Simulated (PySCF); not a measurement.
# r2SCAN/STO-3G run of AlH3O (AlH2(OH))

Aim: the vertical singlet–triplet gap of AlH3O (AlH2(OH)) at r2SCAN/STO-3G, from 2 runs. Input form: a Python script.

The calculation is run with PySCF 2.14.0.

14 further runs of the same task are left out: 2 that didn't finish, 12 set aside as unsound or not needed.

## (1) Starting point

AlH3O has 5 atoms, charge 0, and is taken as a singlet. SMILES: `[H][Al]([H])[OH]`. Geometry: a GFN2-xTB relaxation, a rough one for these elements and not checked as a minimum.

Bond lengths: Al1–O4 1.636 Å, Al1–H2 1.532 Å, Al1–H3 1.531 Å, O4–H5 0.949 Å. Angles: Al1–O4–H5 179.6°, H2–Al1–O4 120.0°, H3–Al1–O4 120.0°, H2–Al1–H3 120.0°.

## (2) The energy at r2SCAN/STO-3G

calc.py reads:

```python
from pyscf import gto, dft

mol = gto.M(
    atom=[
    ('Al', (0.271770, 0.451120, -0.109270)),
    ('H', (1.798980, 0.417230, -0.221380)),
    ('H', (-0.481020, 1.769010, -0.311810)),
    ('O', (-0.555450, -0.920030, 0.226660)),
    ('H', (-1.034280, -1.717330, 0.415800)),
],
    basis='sto-3g',
    max_memory=1860,
    verbose=3,
)

mf = dft.RKS(mol)
mf.xc = 'r2scan'
mf.conv_tol = 1e-10
mf.grids.level = 5
mf.kernel()
if not mf.converged:
    mf = mf.newton().run(mf.mo_coeff, mf.mo_occ)

e_tot = mf.e_tot
print('Final energy', e_tot)
```

Launch:

```
$ OMP_NUM_THREADS=1 python calc.py
```

Log:

```text
converged SCF energy = -315.39580553872
Final energy -315.3958055387195
```

It took 3.3 s on 1 thread of Arm Neoverse V1, shared host; peak memory 0.19 GiB.

## (3) The triplet at the same level

input.py reads:

```python
from pyscf import gto, dft

system = gto.M(
    atom='''
Al   0.271770   0.451120  -0.109270
H    1.798980   0.417230  -0.221380
H   -0.481020   1.769010  -0.311810
O   -0.555450  -0.920030   0.226660
H   -1.034280  -1.717330   0.415800
''',
    basis='sto-3g',
    charge=0,
    spin=2,
    max_memory=1860,
    verbose=4,
)

mf = dft.UKS(system)
mf.xc = 'r2scan'
mf.conv_tol = 1e-10
mf.grids.level = 5
mf.kernel()
if not mf.converged:
    mf = mf.newton().run(mf.mo_coeff, mf.mo_occ)

energy = mf.e_tot
print('E = %.10f Eh' % energy)
```

Launch:

```
$ OMP_NUM_THREADS=1 python input.py
```

Log:

```text
PySCF version 2.14.0

[INPUT] num. atoms = 5
[INPUT] num. electrons = 24
[INPUT] charge = 0
[INPUT] spin (= nelec alpha-beta = 2S) = 2
[INPUT] symmetry False subgroup None
[INPUT] Mole.unit = angstrom
[INPUT] Symbol           X                Y                Z      unit          X                Y                Z       unit  Magmom
[INPUT]  1 Al     0.271770000000   0.451120000000  -0.109270000000 AA    0.513570868873   0.852493249314  -0.206490373631 Bohr   0.0
[INPUT]  2 H      1.798980000000   0.417230000000  -0.221380000000 AA    3.399579503570   0.788450430952  -0.418347569456 Bohr   0.0
[INPUT]  3 H     -0.481020000000   1.769010000000  -0.311810000000 AA   -0.908996060438   3.342944411617  -0.589235502901 Bohr   0.0
[INPUT]  4 O     -0.555450000000  -0.920030000000   0.226660000000 AA   -1.049648375890  -1.738604726384   0.428325323394 Bohr   0.0
[INPUT]  5 H     -1.034280000000  -1.717330000000   0.415800000000 AA   -1.954505936115  -3.245283365499   0.785748122594 Bohr   0.0

nuclear repulsion = 53.3196485801787
number of shells = 11
number of NR pGTOs = 51
number of NR cGTOs = 17
basis = sto-3g
ecp = {}

******** <class 'pyscf.dft.uks.UKS'> ********
method = UKS
initial guess = minao
damping factor = 0
level_shift factor = 0
DIIS = <class 'pyscf.scf.diis.CDIIS'>
diis_start_cycle = 1
diis_space = 8
diis_damp = 0
SCF conv_tol = 1e-10
SCF conv_tol_grad = None
SCF max_cycles = 50
direct_scf = True
direct_scf_tol = 1e-13
number electrons alpha = 13  beta = 11
XC library pyscf.dft.libxc version 7.0.0
    S. Lehtola, C. Steigemann, M. J.T. Oliveira, and M. A.L. Marques.,  SoftwareX 7, 1–5 (2018)
XC functionals = r2scan
    J. W. Furness, A. D. Kaplan, J. Ning, J. P. Perdew, and J. Sun.,  J. Phys. Chem. Lett. 11, 8208-8215 (2020)
    J. W. Furness, A. D. Kaplan, J. Ning, J. P. Perdew, and J. Sun.,  J. Phys. Chem. Lett. 11, 9248-9248 (2020)
    J. W. Furness, A. D. Kaplan, J. Ning, J. P. Perdew, and J. Sun.,  J. Phys. Chem. Lett. 11, 8208-8215 (2020)
    J. W. Furness, A. D. Kaplan, J. Ning, J. P. Perdew, and J. Sun.,  J. Phys. Chem. Lett. 11, 9248-9248 (2020)
radial grids:
    Treutler-Ahlrichs [JCP 102, 346 (1995); DOI:10.1063/1.469408] (M4) radial grids

becke partition: Becke, JCP 88, 2547 (1988); DOI:10.1063/1.454033
pruning grids: <function nwchem_prune>
grids dens level: 5
symmetrized grids: False
atomic radii adjust function: <function treutler_atomic_radii_adjust>
small_rho_cutoff = 0
Set gradient conv threshold to 1e-05
tot grids = 156648
init E= -315.265439537142
[... the frontier-level lines of each cycle are left out ...]


cycle= 1 E= -314.951478316502  delta_E= 0.314  |g|= 0.426  |ddm|= 2.09


cycle= 2 E= -313.432021436829  delta_E= 1.52  |g|= 1.57  |ddm|= 3.46


cycle= 3 E= -315.0327795962  delta_E= -1.6  |g|= 0.334  |ddm|= 3.13


cycle= 4 E= -315.133605816371  delta_E= -0.101  |g|= 0.067  |ddm|= 0.515


cycle= 5 E= -315.137852197279  delta_E= -0.00425  |g|= 0.00869  |ddm|= 0.118


cycle= 6 E= -315.137848797178  delta_E= 3.4e-06  |g|= 0.00935  |ddm|= 0.037


cycle= 7 E= -315.137933600625  delta_E= -8.48e-05  |g|= 0.00172  |ddm|= 0.0222


cycle= 8 E= -315.137935477507  delta_E= -1.88e-06  |g|= 0.00145  |ddm|= 0.00748


cycle= 9 E= -315.137937743707  delta_E= -2.27e-06  |g|= 9.91e-05  |ddm|= 0.00322


cycle= 10 E= -315.137937743793  delta_E= -8.58e-11  |g|= 9.68e-05  |ddm|= 0.000618


cycle= 11 E= -315.137937752813  delta_E= -9.02e-09  |g|= 3.71e-05  |ddm|= 0.000318


cycle= 12 E= -315.137937754225  delta_E= -1.41e-09  |g|= 1.34e-06  |ddm|= 7.14e-05


cycle= 13 E= -315.137937754227  delta_E= -1.48e-12  |g|= 1.02e-06  |ddm|= 1.31e-05


Extra cycle  E= -315.137937754215  delta_E= 1.18e-11  |g|= 3.39e-06  |ddm|= 1.56e-05
converged SCF energy = -315.137937754215  <S^2> = 2.0018762  2S+1 = 3.0012505
E = -315.1379377542 Eh
```

Run time: 7.2 s. Hardware: 1 thread of Arm Neoverse V1, shared host; peak memory 0.21 GiB.

## (4) What came out

Level: r2SCAN/STO-3G.

| quantity | value |
| --- | --- |
| singlet: total energy | -315.39581 Eh |
| singlet: dipole moment | 1.43 D |
| singlet: HOMO energy | -1.78 eV |
| singlet: LUMO energy | 4.96 eV |
| singlet: HOMO–LUMO gap | 6.74 eV |
| triplet: total energy | -315.13794 Eh |
| triplet: dipole moment | 3.04 D |
| triplet: ⟨S²⟩ | 2.002 |
| vertical energy of the triplet above the singlet | 7.017 eV |

In words: At this shape the triplet lies 7.02 eV (162 kcal/mol) above the singlet. In a minimal basis such a difference can be off by several eV, whatever the method. Mulliken charges (singlet) run from -0.53 on O4 to +0.83 on Al1; they depend strongly on the basis. Mulliken charges (triplet) run from -0.33 on O4 to +0.41 on Al1.
